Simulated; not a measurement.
# SiH4O (triplet): trial inputs and their diagnosis at distance Si1–H5 along a hydrogen transfer = 1.674 Å

1 input is run for SiH4O (triplet) as typed; the log has to tell whether the result can be used and what must change.

Method: the settings change from run to run; program: unnamed code, Gaussian basis.

### Step 1. What is computed

The geometry derives from fragments relaxed apart (PBE0/def2-TZVP) and kept rigid, so it is no stationary point. A hydrogen atom is moved between rigid fragments.

6 atoms, charge 0, spin multiplicity 3.

Atoms are counted from 1 here; the program's logs count them from 0.

Bond lengths: Si1–H2 1.485 Å, Si1–H3 1.485 Å, Si1–H4 1.485 Å, Si1–H5 1.674 Å. Angles: H2–Si1–H3 109.5°, H2–Si1–H4 109.5°, H2–Si1–H5 109.5°, H3–Si1–H4 109.5°, H3–Si1–H5 109.5°, H4–Si1–H5 109.5°.

### Step 2. Input 1

Input file in.yaml:

```yaml
crystal:
  periodic: [false, false, false]
  atoms:
    - {symbol: Si, position_ang: [-1.047725, 0.000000, 0.000000]}
    - {symbol: H, position_ang: [-1.542596, 1.399708, 0.000000]}
    - {symbol: H, position_ang: [-1.542596, -0.699854, 1.212183]}
    - {symbol: H, position_ang: [-1.542596, -0.699854, -1.212183]}
    - {symbol: H, position_ang: [0.626275, 0.000000, 0.000000]}
    - {symbol: O, position_ang: [2.091275, 0.000000, 0.000000]}
basis:
  gaussian: {orbitals: STO-3G}
magnetization: {spin_polarized: false, initial_magnetization: 2}
correlation: {active_space: {ras: {orbitals: [6, 2, 4], electrons: 15, max_holes: 2, max_particles: 2}, fixed_orbitals: true}}
accuracy: high
scf: {omitted_lower_state_checks: [cluster_reference]}
```

Started as:

```
> dft run in.yaml --threads 1 --pin off --events-out ev --progress --plain --max-ram 2393MiB
```

Standard output:

```text
Functional definition: HF
  name "HF"
  cite "Fock, Z. Phys. 61, 126 (1930) doi:10.1007/BF01340294"
  parent pbe
  exchange = exact_x
  correlation = 0
these checks for a lower state are left out or cut short: cluster_reference
296 factors; integrals over basis functions are off by at most 3.0e-8 eV
mean field evaluation 1: about -9837.9927 eV, gradient 1.4e1 eV
mean field evaluation 2: about -9838.0212 eV, gradient 1.4e1 eV
mean field evaluation 4: about -9841.0905 eV, gradient 3.3e0 eV
mean field evaluation 8: about -9841.3623 eV, gradient 1.0e-1 eV
mean field evaluation 16: about -9841.2816 eV, gradient 3.2e0 eV
mean field evaluation 32: about -9841.3624 eV, gradient 1.3e-1 eV
mean field evaluation 64: about -9841.3624 eV, gradient 7.4e-9 eV
mean field evaluation 96: about -9841.3624 eV, gradient 7.3e-5 eV
mean field evaluation 128: about -9841.3327 eV, gradient 8.0e-2 eV
mean field -9841.36235793 eV, -361.6633959388 hartree, gradient 1.0e-8 eV, S^2 2.000000; 11 other end points of the search recorded, 0 dependent functions left out
reference -9841.36235793 eV, -361.6633959388 hartree; 14, 12 occupied and 4, 6 virtual orbitals, 296 factors
Error: 15 electrons in 12 orbitals form no window around the highest filled level of the reference
```

It took 0.24 s on 1 thread of Arm Neoverse V2, shared host.

**Diagnosis.** The run stopped with an error. The electron count of the restricted space is wrong. Cure: count the correlated electrons again.

### Step 3. How the runs ended

| input | level | ended | cause | time |
| --- | --- | --- | --- | --- |
| 1 | CISD/STO-3G | stopped by an error | the electron count of the restricted space is wrong | 0.24 s |

1 stopped by an error.
